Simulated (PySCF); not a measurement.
**C3HN (cyanoacetylene): revPBE/def2-SVPD**

Aim: the vertical singlet–triplet gap of C3HN (cyanoacetylene) at revPBE/def2-SVPD, from 2 runs. Input form: a Python script.

The results are computed with PySCF 2.14.0.

2 further runs of the same task are left out: 2 set aside as unsound or not needed.

**The experiment to reproduce.**

NIST CCCBDB quotes, for the gas: dipole moment 3.72 D.

The results are compared with them further down.

### 1 The structure to begin with

C3HN: 5 atoms, total charge 0, spin state singlet. As SMILES, `C#CC#N`. The coordinates come from a PBE0-D4/def2-TZVP relaxation.

Bond lengths: C1–C2 1.201 Å, C2–C3 1.369 Å, C3–N4 1.154 Å, C1–H5 1.066 Å. Angles: C1–C2–C3 180.0°, C2–C3–N4 180.0°, C2–C1–H5 179.9°.

### 2 A single-point energy at revPBE/def2-SVPD

Contents of geometry.xyz:

```xyz
5
C3HN
C     -0.137800     1.253000     0.148800
C     -0.000300     0.068900     0.002100
C      0.157500    -1.280600    -0.165000
N      0.291100    -2.418400    -0.305600
H     -0.260600     2.303500     0.278300
```

Contents of input.py:

```python
# C#CC#N
from pyscf import gto, dft

molecule = gto.M(
    atom='geometry.xyz',
    charge=0,
    spin=0,
    basis='def2-svpd',
    verbose=3,
    max_memory=1860,
)

mf = dft.RKS(molecule)
mf.xc = 'revpbe'
mf.grids.level = 5
mf.conv_tol = 1e-10
mf.kernel()
if not mf.converged:
    mf = mf.newton().run(mf.mo_coeff, mf.mo_occ)

energy = mf.e_tot
print(f'total energy: {energy:.8f} hartree')
```

Launch:

```
$ OMP_NUM_THREADS=1 python input.py
```

The program printed:

```text
converged SCF energy = -169.415456090652
total energy: -169.41545609 hartree
```

Wall time 9.6 s (1 thread of Arm Neoverse V2, shared host); peak memory 0.42 GiB.

### 3 The triplet, same level

Contents of job.py:

```python
from pyscf import gto, dft

molecule = gto.M(
    atom='''
C     -0.260404     2.367827     0.281191
C     -0.000567     0.130202     0.003968
C      0.297632    -2.419983    -0.311805
N      0.550099    -4.570114    -0.577500
H     -0.492463     4.352984     0.525911
''',
    unit='bohr',
    verbose=4,
    max_memory=1860,
    basis='def2-svpd',
    spin=2,
)

mf = dft.UKS(molecule, xc='revpbe')
mf.grids.level = 5
mf.conv_tol = 1e-10
mf.kernel()
if not mf.converged:
    mf = mf.newton().run(mf.mo_coeff, mf.mo_occ)

e_tot = mf.e_tot
print('Final energy', e_tot)
```

Launch:

```
$ OMP_NUM_THREADS=1 python job.py
```

The program printed:

```text
PySCF version 2.14.0

[... 54 lines left out ...]
[... the frontier-level lines of each cycle are left out ...]
[... 3 lines left out ...]
[... 11 lines left out ...]
[... 11 lines left out ...]
[... 11 lines left out ...]
[... 11 lines left out ...]
[... 11 lines left out ...]
[... 5 lines left out ...]

cycle= 12 E= -169.251413328992  delta_E= -2.11e-09  |g|= 1e-05  |ddm|= 0.000373


cycle= 13 E= -169.251413329101  delta_E= -1.09e-10  |g|= 2.28e-06  |ddm|= 7.11e-05


cycle= 14 E= -169.251413329108  delta_E= -7.36e-12  |g|= 6.54e-07  |ddm|= 1.74e-05


Extra cycle  E= -169.251413329106  delta_E= 2.44e-12  |g|= 1.41e-06  |ddm|= 5.71e-06
converged SCF energy = -169.251413329106  <S^2> = 2.0053966  2S+1 = 3.0035956
Final energy -169.25141332910604
```

It took 22 s on 1 thread of Arm Neoverse V2, shared host; peak memory 0.44 GiB.

### 4 Results

Level: revPBE/def2-SVPD.

| quantity | value |
| --- | --- |
| singlet: total energy | -169.41546 Eh |
| singlet: dipole moment | 3.75 D |
| singlet: HOMO energy | -7.80 eV |
| singlet: LUMO energy | -2.51 eV |
| singlet: HOMO–LUMO gap | 5.29 eV |
| triplet: total energy | -169.25141 Eh |
| triplet: dipole moment | 3.65 D |
| triplet: HOMO energy (highest over α and β) | -3.40 eV |
| triplet: ⟨S²⟩ | 2.005 |
| vertical energy of the triplet above the singlet | 4.464 eV |

At this shape the triplet lies 4.46 eV (431 kJ/mol) above the singlet. At revPBE/def2-SVPD: Experiment gives 3.72 D for the dipole moment (NIST CCCBDB), so the computed value is 0.03 D (0.8 %) too high.
